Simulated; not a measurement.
ZnSe (zinc blende, space group No. 216), PBE in a plane-wave PAW code, all energies at zero smearing, with the estimated change up to a 700 eV cutoff added, with one set of potentials and settings (totals compare only within such a set). Cell of 2 atoms (1 Se, 1 Zn): -8789.540 eV.

| element | reference phase | E (eV/atom) |
|---|---|---|
| Se | P3_121, 3 atoms in the cell | -5469.0798 |
| Zn | C2/m, 3 atoms in the cell | -3319.0295 |

Formation energy per atom, worked out: (-8789.540 − 1×(-5469.0798) − 1×(-3319.0295))/2 = -0.715 eV/atom (-69 kJ per mol of atoms), at 0 K, without zero-point energy or fitted corrections.

Measured, for comparison: ΔH_f (eV/atom) -0.85 [room temperature; 298 K; as given in Yubo Zhang, Daniil A. Kitchaev, Julia Yang et al., npj Computational Materials (2018), doi:10.1038/s41524-018-0065-z] against -0.72. The calculation is for a static lattice.

Space group F-43m (zinc blende). Symmetry was held in the PBE relaxation. The references are the lowest solids computed at this level, not always the standard phases.

Potentials: the later of the program's two PAW sets.
